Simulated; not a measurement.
**Data sheet: MoS2 (DFT)**

MoS2:
```yaml
crystal:
  lattice:
    - [3.18505, 0.00000, 0.00000]
    - [-1.59252, 2.75833, 0.00000]
    - [0.00000, 0.00000, 14.80475]
  atoms:
    - { symbol: Mo, position: [0.33333, 0.66667, 0.25000] }
    - { symbol: Mo, position: [0.66667, 0.33333, 0.75000] }
    - { symbol: S, position: [0.33333, 0.66667, 0.64445] }
    - { symbol: S, position: [0.66667, 0.33333, 0.14445] }
    - { symbol: S, position: [0.66667, 0.33333, 0.35555] }
    - { symbol: S, position: [0.33333, 0.66667, 0.85555] }
```

Space group P6_3/mmc (No. 194); conventional cell a = b = 3.185 Å, c = 14.805 Å, α = β = 90.00°, γ = 120.00°.

Method: the unnamed program at the PBE level (PAW). Structure relaxed to zero pressure with the same functional. Other levels are named where they apply.

### Cell and energy

| Property | Result |
|---|---|
| Volume per atom | 21.68 Å³ |
| Density | 4.09 g/cm³ |
| Formation energy from the elements (no fitted shifts) | -0.89 eV/atom |

### Electronic structure

| Property | Value |
|---|---|
| Band gap | 1.45 eV (indirect) |
| Valence-band maximum | at Γ |
| Conduction-band minimum | at K (2 equivalent valleys) |
| Smallest direct gap on the standard path | 1.66 eV |
| Hole effective mass | 0.95, 1.7, 1.7 mₑ (principal values) |

Measured values beside these (the calculation is for a static lattice, so differences also hold thermal and zero-point effects unless the basis says static lattice):

| quantity | measured | PBE | basis and source |
|---|---|---|---|
| gap (eV) | 1.23 | 1.45 (no spin–orbit coupling) | bulk 2H; room temperature; as given in Carlos M. O. Bastos, Rafael Besse, Juarez L. F. Da Silva et al., Physical Review Materials (2019), arXiv:1903.08112 |
| a (Å) | 3.160 | 3.185 | room temperature; 300 K; as given in arXiv:1605.07067 |
| c (Å) | 12.294 | 14.805 (so far off that another phase or state, or a fault of the measured value, is possible) | room temperature; 300 K; as given in arXiv:1605.07067 |
| ΔH_f (eV/atom) | -0.95 | -0.89 | room temperature; 298 K; sources disagree; as given in Amanda Wang, Ryan Kingsbury, Matthew McDermott et al., Scientific Reports (2021), doi:10.1038/s41598-021-94550-5 |

Symmetry was held in the PBE relaxation. The run is not spin-polarised. The volume lies over 15 % above that of the usual cell of this phase: another minimum, or an error of the functional. A crystal of weakly bound layers computed without a dispersion correction: the cell and the soft elastic constants depend strongly on that. The references are the lowest solids computed at this level, not always the standard phases. Spin–orbit coupling is left out wherever it is not named.

Potentials: the later of the program's two PAW sets.
